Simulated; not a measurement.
# NClO2: inputs that go wrong

3 inputs were typed for NClO2. Each is run as it stands; the log then has to tell whether the result can be used.

Method: the settings change from run to run; program: unnamed code, Gaussian basis.

## Step 1: The relaxed structure

An earlier PBE0-D4 in a triple-zeta def2 set relaxation fixed the geometry.

SMILES `O=[N+]([O-])Cl`, 4 atoms, charge 0, spin multiplicity 1.

Atoms are counted from 1 here; the program's logs count them from 0.

Bond lengths: O1–N2 1.180 Å, N2–O3 1.180 Å, N2–Cl4 1.847 Å. Angles: O1–N2–O3 132.2°, O1–N2–Cl4 113.9°, O3–N2–Cl4 113.9°.

## Step 2: Attempt 1

The input, in.yaml:

```yaml
crystal:
  periodic: [false, false, false]
  atoms:
    - {symbol: O, position_ang: [-0.323098, -0.902863, -0.857348]}
    - {symbol: N, position_ang: [-0.179378, 0.015987, -0.131439]}
    - {symbol: O, position_ang: [-0.804348, 1.003316, 0.031267]}
    - {symbol: Cl, position_ang: [1.306824, -0.116439, 0.957531]}
basis:
  gaussian: {orbitals: def2-SVP}
total_charge: 4
hamiltonian: {xc: {name: HSE06}}
output: {forces: true}
```

Launch:

```console
$ dft run in.yaml --threads 2 --pin off --events-out ev --progress --plain --max-ram 32768MiB --backend cpu
```

What it wrote (excerpt; [...] marks lines left out):

```text
Functional definition: HSE06
  name "HSE06"
  cite "Heyd, Scuseria & Ernzerhof, J. Chem. Phys. 118, 8207 (2003) doi:10.1063/1.1564060"
  cite "Krukau, Vydrov, Izmaylov & Scuseria, J. Chem. Phys. 125, 224106 (2006) doi:10.1063/1.2404663"
  cite "Heyd & Scuseria, J. Chem. Phys. 120, 7274 (2004) doi:10.1063/1.1668634"
  cite "Ernzerhof & Perdew, J. Chem. Phys. 109, 3313 (1998) doi:10.1063/1.476928"
  cite "Perdew, Burke & Ernzerhof, Phys. Rev. Lett. 77, 3865 (1996) doi:10.1103/PhysRevLett.77.3865"
  parent pbe
[...]
  # The whole range is PBE's own exchange, as in plane waves. The composition of these papers is wPBEh.
[...]
562 factors; integrals over basis functions are off by at most 9.8e-4 eV
47 factors; integrals over basis functions are off by at most 2.6e-7 eV
[...]
mean field -17982.55643662 eV, -660.8467600311 hartree, gradient 1.0e-5 eV, S^2 0.000000; 11 other end points of the search recorded, 0 dependent functions left out
[...]
reference -17982.55644878 eV, -660.8467604780 hartree; 18, 18 occupied and 42, 42 virtual orbitals, 562 factors
Total energy: -17982.55644878 eV, -660.8467604780 hartree
Atom 0 at    -0.323098    -0.902863    -0.857348 Å, force    -0.329388    -3.067531    -1.860063 eV/Å
Atom 1 at    -0.179378     0.015987    -0.131439 Å, force    -2.252262     0.598481    -2.503590 eV/Å
Atom 2 at    -0.804348     1.003316     0.031267 Å, force    -1.847482     2.945434     0.943029 eV/Å
Atom 3 at     1.306824    -0.116439     0.957531 Å, force     4.429133    -0.476384     3.420623 eV/Å
Dipole moment:     0.383802    -0.009196     0.227586 e Å
```

Wall time 7 s (2 threads of AMD EPYC 7R13, shared host).

What is wrong: The run converged, but a converged run isn't a right one. The charge is far from anything that the molecule holds. It asks for charge +4; the species has 0. Its energy belongs to another ion. Fix: type the charge that the molecule really has.

## Step 3: Attempt 2

The input, in.yaml:

```yaml
crystal:
  periodic: [false, false, false]
  atoms:
    - {symbol: O, position_ang: [-0.370424, -0.823466, -0.813614]}
    - {symbol: N, position_ang: [-0.182780, 0.043318, -0.165608]}
    - {symbol: O, position_ang: [-0.738969, 0.970991, 0.032003]}
    - {symbol: Xx, position_ang: [1.282806, -0.166586, 0.939647]}
basis:
  gaussian: {orbitals: def2-mTZVPP, final_grid: {core_spheres: 5, valence_spheres: 4, degree: 11}}
hamiltonian: {xc: {name: PBE}}
```

Same command.

What it wrote:

```text
Error: YAML parse error: error: line 7 column 16: `Xx` is not an element symbol (H … Og, case-exact)
 --> <input>:7:16
  |
5 |     - {symbol: N, position_ang: [-0.182780, 0.043318, -0.165608]}
6 |     - {symbol: O, position_ang: [-0.738969, 0.970991, 0.032003]}
7 |     - {symbol: Xx, position_ang: [1.282806, -0.166586, 0.939647]}
  |                ^ `Xx` is not an element symbol (H … Og, case-exact)
8 | basis:
9 |   gaussian: {orbitals: def2-mTZVPP, final_grid: {core_spheres: 5, valence_sphere…
  |
```

Wall time 0.05 s (2 threads of AMD EPYC 7R13, shared host).

What is wrong: The program refused the input. An element symbol is wrong. Its coordinates are also moved off the relaxed structure. Cure: correct the symbol.

## Step 4: Attempt 3

The input, in.yaml:

```yaml
crystal:
  periodic: [false, false, false]
  atoms:
    - {symbol: O, position_ang: [-0.323098, -0.902863, -0.857348]}
    - {symbol: N, position_ang: [-0.179378, 0.015987, -0.131439]}
    - {symbol: O, position_ang: [-0.804348, 1.003316, 0.031267]}
    - {symbol: Cl, position_ang: [1.306824, -0.116439, 0.957531]}
basis:
  gaussian: {orbitals: def2-mTZVP, nuclear_model: gaussian}
magnetization: {spin_polarized: true, initial_magnetization: 0}
hamiltonian: {xc: {name: HF}}
correlation: {method: mp2, frozen_orbitals: {O: 0}}
output: {forces: true}
```

Launched as before.

What it wrote:

```text
Functional definition: HF
  name "HF"
  cite "Fock, Z. Phys. 61, 126 (1930) doi:10.1007/BF01340294"
  parent pbe
  exchange = exact_x
  correlation = 0
Error: "frozen_orbitals" has no count for N
```

Wall time 0.1 s (2 threads of AMD EPYC 7R13, shared host).

What is wrong: Refused before any calculation. Frozen orbitals are typed for one element alone, and the program wants a count for each. Fix: leave frozen_orbitals out, or give every element a count that its core really has.

## Step 5: Summary

| attempt | level | ended | cause | time |
| --- | --- | --- | --- | --- |
| 1 | HSE06/def2-SVP | converged | the charge is far from anything that the molecule holds | 7 s |
| 2 | PBE/def2-mTZVPP | refused | an element symbol is wrong | 0.05 s |
| 3 | MP2/def2-mTZVP | refused | frozen orbitals are typed for one element alone, and the program wants a count for each | 0.1 s |

In words: 1 converged, 2 refused. A refusal costs next to no computing time. The dangerous case is the input that converges on a wrong geometry, charge, spin, basis or grid: often only a look at the input shows it.
